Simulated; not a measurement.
Q: PbO in space group P4/nmm (No. 129; Pb on 2c, O on 2a) is relaxed with plane-wave PAW LDA. What lattice parameters of the conventional cell result?

A: a = 3.944 Å, c = 4.893 Å.

Q: Give the free coordinates with the occupied sites.

A: In one choice of origin and axes:

```json
[
 {"atom": "Pb", "site": "2c", "symmetry": "4mm", "x": "0.5000", "y": "0.0000", "z": "0.2408"},
 {"atom": "O", "site": "2a", "symmetry": "-4m2", "x": "0.0000", "y": "0.0000", "z": "0.0000"}
]
```

Q: Is it a metal or does it have a gap at this level?

A: A gap of 1.05 eV, indirect.

Measured, for comparison: gap (eV) 2.03 [optical gap; temperature not stated; as given in Jiangang He, Cesare Franchini, Journal of Physics Condensed Matter (2017), arXiv:1706.08159] against 1.05 (no spin–orbit coupling); a (Å) 3.975 [room temperature; as given in P. Canepa, P. Ugliengo, M. Alfredsson, The Journal of Physical Chemistry C (2012), arXiv:1204.2842] against 3.944; c (Å) 5.023 [room temperature; as given in P. Canepa, P. Ugliengo, M. Alfredsson, The Journal of Physical Chemistry C (2012), arXiv:1204.2842] against 4.893. The calculation is for a static lattice.

Symmetry was held in the LDA relaxation; phonons on a q-mesh show no instability. A crystal of weakly bound layers computed without a dispersion correction: the cell and the soft elastic constants depend strongly on that. Scalar-relativistic: spin–orbit coupling is off unless named, which matters more the heavier the elements.

Potentials: the later of the program's two PAW sets.
